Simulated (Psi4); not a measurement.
# B2PLYP/def2-TZVPP (density fitting for correlation) run of [NH4]+ (ammonium)

Aim: the vertical singlet–triplet gap of [NH4]+ (ammonium) at B2PLYP/def2-TZVPP (density fitting for correlation), from 2 runs. 

The calculation is run with Psi4 1.11.

4 further runs of the same task are left out: 2 that didn't finish, 2 set aside as unsound or not needed.

**What is known from experiment.**

The rotational data for the gas-phase ion belong to the deuterated isotopologue $\mathrm{NH_3D^+}$, a prolate symmetric top. Its ground-state constant is $B_0 = 131412.1315 \pm 0.013$ MHz ($1\sigma$), from millimetre-wave action spectroscopy of ions in a 4 K trap, fitted together with earlier ro-vibrational data [2]. The $J_K = 1_0$–$0_0$ frequency, equal to $2B_0 - 4D_J$, is $262817 \pm 6$ MHz ($3\sigma$), derived from infrared laser spectra, in a discharge, of the isotopologue's $\nu_4$ band, which is an N–H stretch and not the bend that carries this label in $\mathrm{NH_4^+}$ [1]. Zero-point motion places $B_0$ slightly below the equilibrium constant.

The vibrational values come from infrared spectra of ions in ices. The $\nu_4$ bend lies near 1450 cm$^{-1}$ in unphotolysed HNCO/NH$_3$ ice warmed to 120 K [4], near 1475 cm$^{-1}$ in photolysed H$_2$O/CO$_2$/NH$_3$/O$_2$ ices at 160 K [4], and near 1490 cm$^{-1}$ in ion-irradiated H$_2$O:NH$_3$:CO ice at 13 K [3]. Differences in matrix, counterion and temperature may explain the spread. A broad feature at 3000 cm$^{-1}$ in the HNCO/NH$_3$ ice is assigned to $\nu_1$, following earlier literature, and blends with overtones and combinations [4]. That stretch is infrared-inactive in the free tetrahedral ion, so the feature is a doubtful measure of its frequency.

Sources

[1] "Improved determination of the 1(0)-0(0) rotational frequency of NH3D+ from the high resolution spectrum of the v4 infrared band" (2013, arXiv:1306.3792)
[2] "Laboratory rotational ground state transitions of NH$_3$D$^+$ and CF$^+$" (2016, arXiv:1607.02369)
[3] "Radiolysis of ammonia-containing ices by energetic, heavy and highly charged ions inside dense astrophysical environments" (2009, arXiv:0910.3595)
[4] "Origin of the 6.85 micron band near young stellar objects: The ammonium ion (NH4+) revisited" (2002, arXiv:astro-ph/0212230)

This is context; the session makes no direct comparison.

### 1 The structure to begin with

[NH4]+: 5 atoms, total charge +1, spin state singlet. As SMILES, `[NH4+]`. The shape is that of a PBE0-D4/def2-TZVP optimisation.

Bond lengths: N1–H2 1.024 Å, N1–H3 1.024 Å, N1–H4 1.024 Å, N1–H5 1.024 Å. Angles: H2–N1–H3 109.5°, H2–N1–H4 109.5°, H2–N1–H5 109.5°, H3–N1–H4 109.5°, H3–N1–H5 109.5°, H4–N1–H5 109.5°.

### 2 A single-point energy at B2PLYP/def2-TZVPP (density fitting for correlation)

Contents of calc.dat:

```
memory 1.6 GB

molecule system {
  1 1
  N
  H 1 1.023574
  H 1 1.023569 2 109.47147
  H 1 1.023577 3 109.47124 2 119.99561
  H 1 1.023572 3 109.46912 2 -120.00348
  symmetry c1
  no_reorient
  no_com
}

set globals {
  basis def2-TZVPP
  reference rks
  puream true
  e_convergence 1e-09
  d_convergence 1e-08
  scf_type pk
  dft_radial_points 99
  dft_spherical_points 590
  num_frozen_docc 1
}

e, wfn = energy("b2plyp", return_wfn=True)
```

Command:

```
$ psi4 -i calc.dat -o calc.out -n 1
```

calc.out:

```text
[...]
  Running in c1 symmetry.
[...]
  Nuclear repulsion =   16.375268910229742
[...]
  Multiplicity = 1
[...]
  Nalpha       = 5
  Nbeta        = 5
[...]
    Number of basis functions: 87
[...]
   @RKS iter   1:   -56.73157361157057    3.48933e-02   4.91074e-03 ADIIS/DIIS
[...]
   @RKS iter   7:   -56.80193486244126   -5.78169e-11   2.85165e-09 DIIS
[...]
    Orbital Energies [Eh]
    ---------------------
    Doubly Occupied:
       1A    -15.212294     2A     -1.372259     3A     -0.898686
       4A     -0.898671     5A     -0.898666
[...]
  @RKS Final Energy:   -56.80193486244126
   => Energetics <=
    Nuclear Repulsion Energy =             16.3752689102297424
    One-Electron Energy =                -104.9942449913665570
    Two-Electron Energy =                  35.7121898043675756
    DFT Exchange-Correlation Energy =      -3.8951485856720214
    Empirical Dispersion Energy =           0.0000000000000000
    VV10 Nonlocal Energy =                  0.0000000000000000
    Total Energy =                        -56.8019348624412643
[...]
 Multipole Moments:
 ------------------------------------------------------------------------------------
     Multipole            Electronic (a.u.)      Nuclear  (a.u.)        Total (a.u.)
 ------------------------------------------------------------------------------------
 L = 1.  Multiply by 2.5417464519 to convert [e a0] to [Debye]
 Dipole X            :          0.0000179           -0.0000433           -0.0000254
 Dipole Y            :         -0.0000093            0.0000188            0.0000095
 Dipole Z            :          0.0000015           -0.0000027           -0.0000012
 Magnitude           :                                                    0.0000271
[...]
```

Run time: 10 s. Hardware: 1 thread of Intel Xeon Platinum 8259CL at 2.50GHz (Skylake/Cascade Lake), shared host; peak memory 1 GiB.

### 3 The triplet at the same level

Contents of run.py:

```python
import numpy as np
from ase.calculators.psi4 import Psi4
from ase import Atoms

a = Atoms(['N', 'H', 'H', 'H', 'H'], positions=[
    [0.000010, 0.000010, 0.000000],
    [0.453330, -0.447860, 0.801010],
    [-0.972430, 0.216180, 0.235210],
    [0.023940, -0.633460, -0.803650],
    [0.495160, 0.865130, -0.232580],
])
calc = Psi4(atoms=a, method='b2plyp', basis='def2-TZVPP', memory='1600MB', num_threads=1, charge=1, multiplicity=3, label='h4n', reference='uks')
calc.psi4.set_options({'puream': True, 'e_convergence': 1e-09, 'd_convergence': 1e-08, 'scf_type': 'pk', 'dft_radial_points': 99, 'dft_spherical_points': 590, 'num_frozen_docc': 1, 'maxiter': 100})
a.calc = calc

print(f'energy: {a.get_potential_energy():.6f} eV')
```

Command:

```
$ python run.py
```

h4n.dat:

```text
[...]
  Running in c1 symmetry.
[...]
  Nuclear repulsion =   16.375270078084789
[...]
  Multiplicity = 3
[...]
  Nalpha       = 6
  Nbeta        = 4
[...]
    Number of basis functions: 87
[...]
   @UKS iter   1:   -56.24352881755937    5.22938e-01   2.48710e-03 ADIIS/DIIS
[...]
   @UKS iter  27:   -56.27184997466094    1.18092e-11   4.34903e-09 DIIS
[...]
   @S^2 Observed:                2.004682410E+00
[...]
    Orbital Energies [Eh]
    ---------------------
    Alpha Occupied:
       1A    -15.374411     2A     -1.561423     3A     -1.112861
       4A     -1.046088     5A     -1.031058     6A     -0.380718
    Alpha Virtual:
       7A     -0.203586     8A     -0.176160     9A     -0.162896
      10A     -0.033014    11A     -0.024513    12A     -0.012717
      13A      0.127944    14A      0.173343    15A      0.175831
      16A      0.184961    17A      0.194496    18A      0.200489
      19A      0.350085    20A      0.611808    21A      0.623350
      22A      0.633543    23A      0.810851    24A      0.814646
      25A      0.822626    26A      0.876859    27A      0.888829
[...]
  @UKS Final Energy:   -56.27184997466094
   => Energetics <=
    Nuclear Repulsion Energy =             16.3752700780847888
    One-Electron Energy =                -103.2374560382677089
    Two-Electron Energy =                  34.4170162770723920
    DFT Exchange-Correlation Energy =      -3.8266802915504003
    Empirical Dispersion Energy =           0.0000000000000000
    VV10 Nonlocal Energy =                  0.0000000000000000
    Total Energy =                        -56.2718499746609382
[...]
 Multipole Moments:
 ------------------------------------------------------------------------------------
     Multipole            Electronic (a.u.)      Nuclear  (a.u.)        Total (a.u.)
 ------------------------------------------------------------------------------------
 L = 1.  Multiply by 2.5417464519 to convert [e a0] to [Debye]
 Dipole X            :         -0.1026732           -0.0000291           -0.1027023
 Dipole Y            :          0.2326339           -0.0000364            0.2325975
 Dipole Z            :          0.0004787           -0.0000073            0.0004714
 Magnitude           :                                                    0.2542628
[...]
```

On the terminal:

```text
energy: -1533.052356 eV
```

Wall time 42 s (1 thread of Intel Xeon Platinum 8259CL at 2.50GHz (Skylake/Cascade Lake), shared host); peak memory 1 GiB.

### 4 Results

At B2PLYP/def2-TZVPP (density fitting for correlation), 1 core orbital frozen:

```
                                                         quantity         value
                                            singlet: total energy  -56.87490 Eh
                       singlet: HOMO energy (SCF part's orbitals)     -24.45 eV
                       singlet: LUMO energy (SCF part's orbitals)      -5.05 eV
                     singlet: HOMO–LUMO gap (SCF part's orbitals)      19.41 eV
                                            triplet: total energy  -56.33864 Eh
triplet: HOMO energy (SCF part's orbitals) (highest over α and β)     -10.36 eV
                                                    triplet: ⟨S²⟩         2.005
                 vertical energy of the triplet above the singlet     14.593 eV
```

What this shows: At this shape the triplet lies 14.59 eV (1408 kJ/mol) above the singlet.
